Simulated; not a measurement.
**SiH₃+ (triplet): correlated methods under varied settings**

What do other methods and options give for SiH₃+ (triplet) at this geometry, and how long do they take?

The runs use an electronic-structure code, Gaussian basis; the settings change from run to run.

17 further runs of the same task are left out: 2 for a known fault of the program, 6 that didn't finish, 9 set aside as unsound or not needed.

## (1) What is computed

The geometry is a PBE0/def2-TZVP stationary point (not a proven minimum) of the parent state, kept for this charge and spin.

4 atoms, charge 1, spin multiplicity 3.

Atoms are counted from 1 here; the program's logs count them from 0.

Bond lengths: Si1–H2 1.486 Å, Si1–H3 1.486 Å, Si1–H4 1.486 Å. Angles: H2–Si1–H3 111.3°, H2–Si1–H4 111.3°, H3–Si1–H4 111.3°.

## (2) CASSCF(6,5)/def2-SVP

in.yaml

```yaml
crystal:
  periodic: [false, false, false]
  atoms:
    - {symbol: Si, position_ang: [0.000090, -0.000062, -0.043737]}
    - {symbol: H, position_ang: [1.415348, 0.014593, 0.409118]}
    - {symbol: H, position_ang: [-0.721058, 1.220018, 0.403029]}
    - {symbol: H, position_ang: [-0.696788, -1.232882, 0.406559]}
basis:
  gaussian: {orbitals: def2-SVP}
total_charge: 1
magnetization: {spin_polarized: false, initial_magnetization: 2}
correlation: {active_space: {window: {electrons: 6, orbitals: 5}}}
```

On the command line:

```bash
$ dft run in.yaml --threads 1 --pin off --events-out ev --progress --plain --max-ram 2393MiB
```

Standard output:

```text
Functional definition: HF
  name "HF"
  cite "Fock, Z. Phys. 61, 126 (1930) doi:10.1007/BF01340294"
  parent pbe
  exchange = exact_x
  correlation = 0
325 factors; integrals over basis functions are off by at most 9.6e-4 eV
mean field evaluation 1: about -7892.8017 eV, gradient 8.8e0 eV
mean field evaluation 2: about -7892.8019 eV, gradient 8.8e0 eV
mean field evaluation 4: about -7893.6409 eV, gradient 1.8e0 eV
mean field evaluation 8: about -7893.7266 eV, gradient 1.2e-3 eV
mean field evaluation 16: about -7893.4695 eV, gradient 2.0e-5 eV
mean field evaluation 32: about -7893.6796 eV, gradient 2.1e0 eV
mean field -7893.72664352 eV, -290.0891035893 hartree, gradient 1.9e-6 eV, S^2 2.000000; 4 other end points of the search recorded, 0 dependent functions left out
reference -7893.72664352 eV, -290.0891035893 hartree; 9, 7 occupied and 24, 26 virtual orbitals, 325 factors
state -7894.23198656 eV, -290.1076746034 hartree
Total energy: -7894.23198656 eV, -290.1076746034 hartree
```

Run time: 0.72 s. Hardware: 1 thread of Arm Neoverse V1, shared host.

From the report: 100 determinants; active occupations 2.00, 1.97, 1.00, 1.00, 0.03.

## (3) CCSDT(Q)/B on ROHF/def2-mTZVP

Changes to in.yaml since step 2:

```diff
@@ -8,5 +8,6 @@
 basis:
-  gaussian: {orbitals: def2-SVP}
+  gaussian: {orbitals: def2-mTZVP}
 total_charge: 1
 magnetization: {spin_polarized: false, initial_magnetization: 2}
-correlation: {active_space: {window: {electrons: 6, orbitals: 5}}}
+correlation: {method: ccsdt_q_b, electrons: outside_noble_gas}
+scf: {omitted_lower_state_checks: [cluster_reference]}
```

Launched as before.

Standard output (excerpt; [...] marks lines left out):

```text
Functional definition: HF
  name "HF"
  cite "Fock, Z. Phys. 61, 126 (1930) doi:10.1007/BF01340294"
  parent pbe
[...]
511 factors; integrals over basis functions are off by at most 2.2e-7 eV
[...]
mean field -7896.11914092 eV, -290.1770262471 hartree, gradient 2.6e-6 eV, S^2 2.000000; 4 other end points of the search recorded, 0 dependent functions left out
5 core orbitals not correlated: weight in the atoms' cores, before any rotation towards them, 1.000 or more for the frozen orbitals, at most 0.000 for the correlated occupied ones
reference -7896.11914092 eV, -290.1770262471 hartree; 4, 2 occupied and 22, 24 virtual orbitals, 511 factors
second order -1.57064545 eV of doubles, -0.04403481 eV of singles
cycle   1  -1.98578289 eV  change   -3.7e-1 eV  update   6.5e-2
[...]
cycle  16  -2.35894332 eV  change    3.3e-8 eV  update   2.9e-7
perturbative correction -0.00106127 eV, -0.0000390009 hartree
Total energy: -7898.47914551 eV, -290.2637548159 hartree
Checks for a lower state left out: cluster_reference
```

Run time: 2.3 s. Hardware: 1 thread of Arm Neoverse V1, shared host.

From the report: correlation -2.3600 eV; T1 0.048; largest double amplitude 0.07.

## (4) MRCISD+Q(relaxed)(2,3)/STO-3G

Changes to in.yaml since step 3:

```diff
@@ -8,6 +8,6 @@
 basis:
-  gaussian: {orbitals: def2-mTZVP}
+  gaussian: {orbitals: STO-3G, point_charges: [{charge: -0.50, position_ang: [6.366, 0.838, 0.557]}]}
 total_charge: 1
 magnetization: {spin_polarized: false, initial_magnetization: 2}
-correlation: {method: ccsdt_q_b, electrons: outside_noble_gas}
-scf: {omitted_lower_state_checks: [cluster_reference]}
+correlation: {method: fic_mrcisd_q_relaxed, electrons: valence, active_space: {window: {electrons: 2, orbitals: 3}}}
+accuracy: high
```

Same command.

Standard output (excerpt; [...] marks lines left out):

```text
Functional definition: HF
  name "HF"
  cite "Fock, Z. Phys. 61, 126 (1930) doi:10.1007/BF01340294"
  parent pbe
[...]
183 factors; integrals over basis functions are off by at most 7.9e-9 eV
[...]
mean field -7807.92189860 eV, -286.9358373740 hartree, gradient 5.5e-8 eV, S^2 2.000000; 2 other end points of the search recorded, 0 dependent functions left out
reference -7807.92189860 eV, -286.9358373740 hartree; 9, 7 occupied and 3, 5 virtual orbitals, 183 factors
state -7807.92189860 eV, -286.9358373740 hartree
contracted CI cycle   1: correlation 0.00000000 eV, 0.0000000000 hartree, residual 6.47e0 eV
contracted CI cycle   2: correlation -1.32163164 eV, -0.0485690671 hartree, residual 1.18e0 eV
contracted CI cycle   3: correlation -1.37994908 eV, -0.0507121934 hartree, residual 4.70e-1 eV
contracted CI cycle   4: correlation -1.39080763 eV, -0.0511112377 hartree, residual 1.95e-1 eV
[...]
contracted CI cycle   8: correlation -1.39229664 eV, -0.0511659576 hartree, residual 2.05e-3 eV
contracted CI cycle   9: correlation -1.39229730 eV, -0.0511659822 hartree, residual 2.76e-3 eV
contracted CI cycle  10: correlation -1.39229803 eV, -0.0511660088 hartree, residual 1.89e-3 eV
contracted CI cycle  11: correlation -1.39229820 eV, -0.0511660152 hartree, residual 6.54e-4 eV
contracted CI cycle  12: correlation -1.39229822 eV, -0.0511660158 hartree, residual 1.24e-4 eV
contracted CI cycle  13: correlation -1.39229822 eV, -0.0511660158 hartree, residual 2.96e-5 eV
contracted CI cycle  14: correlation -1.39229822 eV, -0.0511660158 hartree, residual 8.19e-6 eV
contracted CI cycle  15: correlation -1.39229822 eV, -0.0511660158 hartree, residual 2.33e-6 eV
contracted CI cycle  16: correlation -1.39229822 eV, -0.0511660158 hartree, residual 5.07e-7 eV
state -7807.92189860 eV, -286.9358373740 hartree; corrected -7809.39982388 eV, -286.9901501261 hartree
WARN: 1 active orbitals are nearly empty or full. The corrections depend on them more than the energy does, and are more stable in an active space without them
Total energy: -7809.39982388 eV, -286.9901501261 hartree
```

Wall time 0.27 s (1 thread of Arm Neoverse V1, shared host).

From the report: 9 determinants; active occupations 1.00, 1.00, 0.00. The report marks this result as in doubt.

## (5) CCSD(T)/cc-pVDZ

in.yaml

```yaml
crystal:
  periodic: [false, false, false]
  atoms:
    - {symbol: Si, position_ang: [0.000090, -0.000062, -0.043737]}
    - {symbol: H, position_ang: [1.415348, 0.014593, 0.409118]}
    - {symbol: H, position_ang: [-0.721058, 1.220018, 0.403029]}
    - {symbol: H, position_ang: [-0.696788, -1.232882, 0.406559]}
basis:
  gaussian: {orbitals: cc-pVDZ}
total_charge: 1
magnetization: {spin_polarized: false, initial_magnetization: 2}
hamiltonian: {xc: {name: PBE}}
correlation: {method: ccsd_t, electrons: all}
```

The command is unchanged.

Standard output (excerpt; [...] marks lines left out):

```text
Functional definition: PBE
  name "PBE"
  cite "Perdew, Burke & Ernzerhof, Phys. Rev. Lett. 77, 3865 (1996) doi:10.1103/PhysRevLett.77.3865"
  parent pbe
[...]
311 factors; integrals over basis functions are off by at most 1.1e-3 eV
[...]
mean field -7907.81948529 eV, -290.6070059720 hartree, gradient 1.9e-6 eV, S^2 2.000000; 7 other end points of the search recorded, 0 dependent functions left out
[...]
reference -7895.73548101 eV, -290.1629270052 hartree; 9, 7 occupied and 24, 26 virtual orbitals, 311 factors
second order -2.55139063 eV of doubles, -0.33603216 eV of singles
cycle   1  -3.30152939 eV  change   -4.1e-1 eV  update   5.3e-2
[...]
cycle   9  -3.47783006 eV  change    6.7e-6 eV  update   8.5e-6
perturbative correction -0.08541569 eV, -0.0031389689 hartree
Total energy: -7899.29872676 eV, -290.2938738714 hartree
```

Wall time 3.3 s (1 thread of Arm Neoverse V1, shared host).

From the report: correlation -3.5632 eV; T1 0.022; largest double amplitude 0.07. The orbitals are Kohn-Sham ones, so correlation energy and T1 don't compare with those on Hartree-Fock orbitals.

## (6) CCSD(T)/STO-3G

in.yaml

```yaml
crystal:
  periodic: [false, false, false]
  atoms:
    - {symbol: Si, position_ang: [0.000090, -0.000062, -0.043737]}
    - {symbol: H, position_ang: [1.415348, 0.014593, 0.409118]}
    - {symbol: H, position_ang: [-0.721058, 1.220018, 0.403029]}
    - {symbol: H, position_ang: [-0.696788, -1.232882, 0.406559]}
basis:
  gaussian: {orbitals: STO-3G}
total_charge: 1
magnetization: {spin_polarized: true, initial_magnetization: 2}
hamiltonian: {xc: {name: PBE0}, pseudopotentials: {relativity: none}}
correlation: {method: ccsd_t, electrons: outside_noble_gas}
output: {forces: true}
```

The command is unchanged.

Standard output (excerpt; [...] marks lines left out):

```text
Functional definition: PBE0
  name "PBE0"
  cite "Adamo & Barone, J. Chem. Phys. 110, 6158 (1999) doi:10.1063/1.478522"
  cite "Perdew, Burke & Ernzerhof, Phys. Rev. Lett. 77, 3865 (1996) doi:10.1103/PhysRevLett.77.3865"
  parent pbe
[...]
128 factors; integrals over basis functions are off by at most 2.7e-5 eV
[...]
mean field -7818.18605187 eV, -287.3130380495 hartree, gradient 4.5e-6 eV, S^2 2.003792; 7 other end points of the search recorded, 0 dependent functions left out
5 core orbitals not correlated: weight in the atoms' cores, before any rotation towards them, 0.999 or more for the frozen orbitals, at most 0.000 for the correlated occupied ones
reference -7806.55977539 eV, -286.8857802693 hartree; 4, 2 occupied and 3, 5 virtual orbitals, 128 factors
second order -0.91641706 eV of doubles, -0.07124345 eV of singles
cycle   1  -1.33883258 eV  change   -3.5e-1 eV  update   5.8e-2
[...]
cycle   5  -1.56484839 eV  change    4.7e-9 eV  update   1.4e-7
perturbative correction -0.01941664 eV, -0.0007135483 hartree
[...]
WARN: the results are in doubt because the forces break the atoms' symmetry
Total energy: -7808.14404042 eV, -286.9440009352 hartree
Atom 0 at     0.000090    -0.000062    -0.043737 Å, force     2.288272    -3.866123    -3.362919 eV/Å
Atom 1 at     1.415348     0.014593     0.409118 Å, force     0.166987     1.093918     0.648045 eV/Å
Atom 2 at    -0.721058     1.220018     0.403029 Å, force    -1.415097     2.391316     2.068047 eV/Å
Atom 3 at    -0.696788    -1.232882     0.406559 Å, force    -1.040163     0.380889     0.646828 eV/Å
Dipole moment:    -0.125572     0.212322     0.103183 e Å
In doubt: the forces break the atoms' symmetry
```

Run time: 2 s. Hardware: 1 thread of Arm Neoverse V1, shared host.

From the report: ⟨S²⟩ of the determinant 2.004 (pure triplet: 2.00); correlation -1.5843 eV; T1 0.022; largest double amplitude 0.08. The orbitals are Kohn-Sham ones, so correlation energy and T1 don't compare with those on Hartree-Fock orbitals. Mind the lines of doubt at the end of the log.

## (7) CCSDT/6-31++G**

Changes to in.yaml since step 6:

```diff
@@ -8,7 +8,6 @@
 basis:
-  gaussian: {orbitals: STO-3G}
+  gaussian: {orbitals: "6-31++G**"}
 total_charge: 1
 magnetization: {spin_polarized: true, initial_magnetization: 2}
-hamiltonian: {xc: {name: PBE0}, pseudopotentials: {relativity: none}}
-correlation: {method: ccsd_t, electrons: outside_noble_gas}
-output: {forces: true}
+hamiltonian: {xc: {name: PBE}}
+correlation: {method: ccsdt, electrons: valence}
```

The command is unchanged.

Standard output (excerpt; [...] marks lines left out):

```text
Functional definition: PBE
  name "PBE"
  cite "Perdew, Burke & Ernzerhof, Phys. Rev. Lett. 77, 3865 (1996) doi:10.1103/PhysRevLett.77.3865"
  parent pbe
[...]
672 factors; integrals over basis functions are off by at most 1.2e-7 eV
[...]
mean field -7907.49262496 eV, -290.5949940761 hartree, gradient 1.0e-6 eV, S^2 2.002725; 7 other end points of the search recorded, 0 dependent functions left out
5 core orbitals not correlated: weight in the atoms' cores, before any rotation towards them, 1.000 or more for the frozen orbitals, at most 0.000 for the correlated occupied ones
reference -7895.41644259 eV, -290.1512025597 hartree; 4, 2 occupied and 32, 34 virtual orbitals, 672 factors
second order -2.21226599 eV of doubles, -0.20792237 eV of singles
cycle   1  -2.79523515 eV  change   -3.7e-1 eV  update   5.5e-2
[...]
cycle  15  -3.05397775 eV  change   -1.5e-7 eV  update   2.7e-7
Total energy: -7898.47042034 eV, -290.2634341719 hartree
```

It took 8 s on 1 thread of Arm Neoverse V1, shared host.

From the report: ⟨S²⟩ of the determinant 2.003 (pure triplet: 2.00); correlation -3.0540 eV; T1 0.030; largest double amplitude 0.05. The orbitals are Kohn-Sham ones, so correlation energy and T1 don't compare with those on Hartree-Fock orbitals.

## (8) The runs in one table

 † marks a result that the program doubts.

```
                                                  level         correlated  functions  energy (eV)    time
                                   CASSCF(6,5)/def2-SVP                            33   -7894.2320  0.72 s
                          CCSDT(Q)/B on ROHF/def2-mTZVP  outside noble gas         31   -7898.4791   2.3 s
MRCISD+Q(relaxed)(2,3)/STO-3G (beside a point charge) †            valence         12   -7809.3998  0.27 s
                      CCSD(T)/cc-pVDZ (on PBE orbitals)                all         33   -7899.2987   3.3 s
                    CCSD(T)/STO-3G (on PBE0 orbitals) †  outside noble gas         12   -7808.1440     2 s
                      CCSDT/6-31++G** (on PBE orbitals)            valence         41   -7898.4704     8 s
```

## (9) What came out

| quantity | value |
| --- | --- |
| runs | 6 |
| quickest | MRCISD+Q(relaxed)(2,3)/STO-3G (beside a point charge) †, 0.27 s |
| slowest | CCSDT/6-31++G** (on PBE orbitals), 8 s |

Total energies in different bases, with other cores or another treatment of relativity can't be set against each other. CCSDT/6-31++G** (on PBE orbitals) took 30 times as long as MRCISD+Q(relaxed)(2,3)/STO-3G (beside a point charge) †; the jobs differ in more than the method.
